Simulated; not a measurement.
According to plane-wave PAW PBEsol, KI in the rock salt structure (Fm-3m) relaxes to a = 7.006 Å. K has 6 nearest neighbours from 3.50 Å (octahedral); I has 6 nearest neighbours from 3.50 Å (octahedral). Its formation energy from the elements is -1.47 eV/atom, with no fitted shifts.

It is gapped at this level: 3.87 eV (direct). The valence maximum lies at Γ and the conduction minimum at Γ. The screened hybrid HSE06 puts the gap at 5.03 eV. Gap from PBEsol with spin–orbit coupling: 3.55 eV. Electrons at the band edge weigh 0.32 mₑ (isotropic).

An equation-of-state fit gives a bulk modulus of 12.2 GPa. The relaxed-ion elastic constants in GPa are C11 = 29.7, C12 = 3.5, C44 = 3.5. The elastic constants imply a Debye temperature near 131 K. Perturbation theory gives ε∞ = 2.95. Born charges are K +1.13, I -1.13 e.

Measured, for comparison: gap (eV) 6.10 [temperature not stated; as given in arXiv:cond-mat/9809176] against 3.87 (3.55 with spin–orbit coupling); HSE06 5.03; B₀ (GPa) 12.7 [0 K or low temperature; 4 K; as given in Klaus Doll, Hermann Stoll, Physical review. B, Condensed matter (1998), arXiv:cond-mat/9801031] against 12.2; ε∞ 2.65 [room temperature; 297 K; as given in H. H. Li, Journal of Physical and Chemical Reference Data (1976), doi:10.1063/1.555536] against 2.95. The calculation is for a static lattice.

The PBEsol relaxation kept the symmetry of its start. The references are the lowest solids computed at this level, not always the standard phases. Spin–orbit coupling is left out wherever it is not named.

Potentials: the later of the program's two PAW sets.
